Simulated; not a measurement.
CaB6-type CaB₆ was calculated with BLYP (PAW).

Run with plane-wave cutoff 520 eV, 8×8×8 k mesh, Fermi–Dirac smearing 0.01 eV, scalar-relativistic PAW data made under PBE.

Cell (relaxed at this level):

Space group Pm-3m (No. 221); a = 4.165 Å, b = 4.165 Å, c = 4.165 Å, α = 90.00°, β = 90.00°, γ = 90.00°

```
atom  site  symmetry       x       y       z
----  ----  --------  ------  ------  ------
Ca      1a      m-3m  0.0000  0.0000  0.0000
B       6f      4m.m  0.2019  0.5000  0.5000
```

Q: Estimate the pressure derivative B′ of the bulk modulus, Γ–Γ gap, band gap and smallest direct gap on the k points sampled that the calculation returns.

A: 
* **pressure derivative B′ of the bulk modulus**: 4.0
* **Γ–Γ gap**: 3.19 eV
* **band gap**: 0.02 eV (on the k points sampled, between a point near X and X itself; the bands may cross between these points, so this can be a semimetal with no gap at this level)
* **smallest direct gap on the k points sampled**: 0.04 eV

Measured, for comparison: band gap 1 eV (temperature not stated, not corrected to a static lattice; as tabulated in Wu et al. (2004), arXiv:cond-mat/0401246). Computed (rounded) less measured: band gap -0.98 eV.

Note: the bulk modulus comes from volumes at which shape and atoms were relaxed.

Static lattice: no zero-point or thermal effects.
